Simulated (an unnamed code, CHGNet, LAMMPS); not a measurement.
## Ladder of methods for the elastic constant C11 of wurtzite ZnO

Reference value: 207 GPa (measured, temperature not stated, no zero-point or thermal correction; as tabulated in Oses et al. (2018), arXiv:1811.08464).

### Question
What do ionic model lewis1985b, CHGNet-r²SCAN, LDA, PBE, r²SCAN give, and how far is each from the reference?

### Answer

| level (code) | value (GPa) | cell (Å³/atom) | difference (%) |
|---|---|---|---|
| ionic model lewis1985b (shell model, LAMMPS) | 237 | 11.47 | +14.5 |
| CHGNet-r²SCAN | 159 | 11.87 | -23 |
| LDA (unnamed code) | 221 | 11.33 | +6.8 |
| PBE (unnamed code) | 188 | 12.32 | -9.2 |
| r²SCAN (unnamed code) | 210 | 11.81 | +1.4 |

The reference's temperature isn't stated, so close values are not ranked against it.

The reference isn't brought to a static lattice, while the calculations are for one, so the differences are not the levels' errors alone. A static lattice is as a rule stiffer than a warm one, by over a tenth in soft solids.  Each level is taken at its own relaxed cell. Cutoffs differ between the levels. The unnamed code's density-functional and Hartree–Fock values are scalar-relativistic unless marked +SOC, with PAW data made under PBE.

Empirical potentials (ionic model lewis1985b) are fitted to chosen data: where that held the value shown, agreement is built in, and what lay outside the fit can be far off. The set used here is the one for octahedral cations, while zinc in wurtzite ZnO is tetrahedral. Machine-learned potentials (CHGNet-r²SCAN) are trained on DFT data: a solid inside that data is no test of them.

Differences are worked out from the printed values.

The unnamed code is a first-principles code.
